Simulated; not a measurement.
Q: Zr$_{3}$N$_{4}$ in space group I-43d (No. 220; Zr on 12a, N on 16c) is relaxed with plane-wave PAW PBEsol. What lattice parameters of the conventional cell result?

A: a = 6.703 Å.

Q: Give the free coordinates with the occupied sites.

A: In one choice of origin and axes:

```
atom  site  symmetry       x       y       z
----  ----  --------  ------  ------  ------
Zr     12a      -4..  0.0000  0.2500  0.3750
N      16c       .3.  0.0709  0.0709  0.0709
```

Q: Is it a metal or does it have a gap at this level?

A: A gap of 0.76 eV, direct.

Measured, for comparison: gap (eV) 1.60 [N 1s X-ray absorption and emission; temperature not stated; as given in Mikhail Yablonskikh, Dmytro Dzivenko, Judith Bourguille et al., physica status solidi (a) (2013), doi:10.1002/pssa.201330338] against 0.76. The calculation is for a static lattice.

Symmetry was held in the PBEsol relaxation. No spin polarisation was allowed. Scalar-relativistic: spin–orbit coupling is off unless named, which matters more the heavier the elements.

Potentials: the later of the program's two PAW sets.
